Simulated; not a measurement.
## Zn: computed property card

Zn:
```
CELL_PARAMETERS angstrom
      2.54979     0.00000     0.00000
     -1.27490     2.20818     0.00000
      0.00000     0.00000     4.86277
ATOMIC_POSITIONS crystal
  Zn 0.33333 0.66667 0.75000
  Zn 0.66667 0.33333 0.25000
```

Space group P6_3/mmc (No. 194), hcp (Mg type); conventional cell a = 2.550 Å, b = 2.550 Å, c = 4.863 Å, α = 90.00°, β = 90.00°, γ = 120.00°.

Method: LDA (plane waves, PAW). The cell and atoms are relaxed at this level. Other levels are named where they apply.

Cell and energy:

* **Volume per atom**: 13.69 Å³
* **Density**: 7.93 g/cm³

Electronic structure:

* **Electronic character**: metallic (no gap)
* **Density of states at the Fermi level**: 0.19 states/eV per atom (mean over ±0.08 eV)

Mechanics:

- Elastic constants (relaxed ions, GPa) = C11 = 239, C12 = 65.9, C13 = 63.3, C33 = 81.5, C44 = 37.2
- Mechanical stability = stable (all eigenvalues of C positive)
- Hill bulk and shear moduli = 91.6 and 50.1 GPa
- Young's modulus = 127 GPa
- Poisson's ratio = 0.27
- Debye temperature from the elastic constants = 348 K

Measured values beside these (the calculation is for a static lattice, so differences also hold thermal and zero-point effects unless the basis says static lattice):

```tsv
quantity	measured	LDA	basis and source
V (Å³/atom)	14.86	13.69	static lattice; 0 K; as given in K. Lejaeghere, V. Van Speybroeck, G. Van Oost et al., Critical reviews in solid state and materials sciences (2013), arXiv:1204.2733
C11 (GPa)	177	239	0 K or low temperature; 0 K; extrapolated to 0 K; zero-point effects included; as given in Musanna Galib, Okan K. Orhan, Mauricio Ponga, The Journal of Physical Chemistry C (2023), arXiv:2209.08184
C12 (GPa)	34.8	65.9	0 K or low temperature; 0 K; extrapolated to 0 K; zero-point effects included; as given in Musanna Galib, Okan K. Orhan, Mauricio Ponga, The Journal of Physical Chemistry C (2023), arXiv:2209.08184
C13 (GPa)	52.8	63.3	0 K or low temperature; 0 K; extrapolated to 0 K; zero-point effects included; as given in Musanna Galib, Okan K. Orhan, Mauricio Ponga, The Journal of Physical Chemistry C (2023), arXiv:2209.08184
C33 (GPa)	68.5	81.5	0 K or low temperature; 0 K; extrapolated to 0 K; zero-point effects included; as given in Musanna Galib, Okan K. Orhan, Mauricio Ponga, The Journal of Physical Chemistry C (2023), arXiv:2209.08184
C44 (GPa)	45.9	37.2	0 K or low temperature; 0 K; extrapolated to 0 K; zero-point effects included; as given in Musanna Galib, Okan K. Orhan, Mauricio Ponga, The Journal of Physical Chemistry C (2023), arXiv:2209.08184
```

The LDA relaxation kept the symmetry of its start. As this level gives no gap, shear constants depend on the k-mesh and smearing (Fermi–Dirac, 0.1 eV here). Axis ratios of metals converge slowly with the k-mesh, so a and c are less sure than the volume. On the denser mesh and wider smearing of the elastic run this cell carries a stress of 0.7 GPa.

Potentials: the later of the program's two PAW sets.
